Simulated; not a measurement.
## ReB2: computed property card

ReB2:
```yaml
crystal:
  lattice:
    - [2.87290, 0.00000, 0.00000]
    - [-1.43645, 2.48800, 0.00000]
    - [0.00000, 0.00000, 7.41635]
  atoms:
    - { symbol: Re, position: [0.66667, 0.33333, 0.75000] }
    - { symbol: Re, position: [0.33333, 0.66667, 0.25000] }
    - { symbol: B, position: [0.66667, 0.33333, 0.45206] }
    - { symbol: B, position: [0.33333, 0.66667, 0.54794] }
    - { symbol: B, position: [0.33333, 0.66667, 0.95206] }
    - { symbol: B, position: [0.66667, 0.33333, 0.04794] }
```

Space group P6_3/mmc (No. 194); conventional cell a = b = 2.8729 Å, c = 7.4164 Å, α = β = 90.00°, γ = 120.00°.

Method: the unnamed program at the LDA level (PAW). Structure relaxed to zero pressure with the same functional. Other levels are named where they apply.

### Cell and energy

```json
{
  "volume_per_atom": "8.84 Å³",
  "density": "13.02 g/cm³",
  "Formation energy from the elements (no fitted shifts)": "-0.46 eV/atom"
}
```

### Electronic structure

```json
{
  "electronic_character": "metallic (no gap)",
  "Density of states at the Fermi level": "0.21 states/eV per atom (mean over ±0.08 eV)"
}
```

### Mechanics

```json
{
  "Bulk modulus (Birch–Murnaghan fit)": "360 GPa",
  "Pressure derivative B′": "4.1",
  "Elastic constants (relaxed ions, GPa)": "C11 = 685, C12 = 176, C13 = 139, C33 = 1090, C44 = 287",
  "mechanical_stability": "stable (all eigenvalues of C positive)",
  "hill_bulk_and_shear_moduli": "368 and 294 GPa",
  "Young's modulus": "697 GPa",
  "Poisson's ratio": "0.18",
  "debye_temperature_from_the_elastic_constants": "754 K"
}
```

### Phonons

```json
{
 "highest_zone_centre_frequency": "803 cm^-1",
 "zone_centre_stability": "no imaginary mode at Γ"
}
```

Measured values beside these (the calculation is for a static lattice, so differences also hold thermal and zero-point effects unless the basis says static lattice):

| quantity | measured | LDA | basis and source |
|---|---|---|---|
| ΔH_f (eV/atom) | -0.22 | -0.46 | room temperature; 298 K; as given in Amanda Wang, Ryan Kingsbury, Matthew McDermott et al., Scientific Reports (2021), doi:10.1038/s41598-021-94550-5 |

The first step of the workflow began from a Materials Project structure, measured or hypothetical; the Crystallography Open Database files this formula in space group No. 194, but the cells were not matched. Its standing as an ambient phase is unchecked. The LDA relaxation kept the symmetry of its start. The run is not spin-polarised. As this level gives no gap, shear constants depend on the k-mesh and smearing (Fermi–Dirac, 0.1 eV here). As this level gives no gap, phonon frequencies hold no LO–TO term and depend on the k-mesh and smearing (Fermi–Dirac, 0.1 eV here). The references are the lowest solids computed at this level, not always the standard phases. Spin–orbit coupling is left out wherever it is not named.

Potentials: the later of the program's two PAW sets.
